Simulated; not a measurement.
According to PBE in a plane-wave PAW code, CaS in the rock salt structure (Fm-3m) relaxes to a = 5.712 Å. Ca has 6 nearest neighbours from 2.86 Å (octahedral); S has 6 nearest neighbours from 2.86 Å (octahedral). Against the elements it lies at -2.17 eV/atom, with no fitted shifts.

It is gapped at this level: 2.38 eV (indirect). The valence maximum lies at Γ and the conduction minimum at X (3 equivalent valleys). Electrons at the band edge weigh 0.31, 0.31, 1.4 mₑ (principal values).

An equation-of-state fit gives a bulk modulus of 57.0 GPa.

Measured, for comparison: gap (eV) 4.43 [temperature not stated; as given in David Waroquiers, Aurélien Lherbier, Anna Miglio et al., Physical Review B (2013), arXiv:1302.6756] against 2.38; a (Å) 5.689 [room temperature; as given in M J Lucero, T M Henderson, G E Scuseria, Journal of Physics Condensed Matter (2012), arXiv:1111.4515] against 5.712; B₀ (GPa) 64.0 [temperature not stated; as given in S. C. Rakesh Roshan, N. Yedukondalu, Rajmohan Muthaiah et al., ACS Applied Energy Materials (2021), arXiv:2110.13857] against 57.0. The calculation is for a static lattice.

The PBE relaxation kept the symmetry of its start. The references are the lowest solids computed at this level, not always the standard phases.

Potentials: the later of the program's two PAW sets.
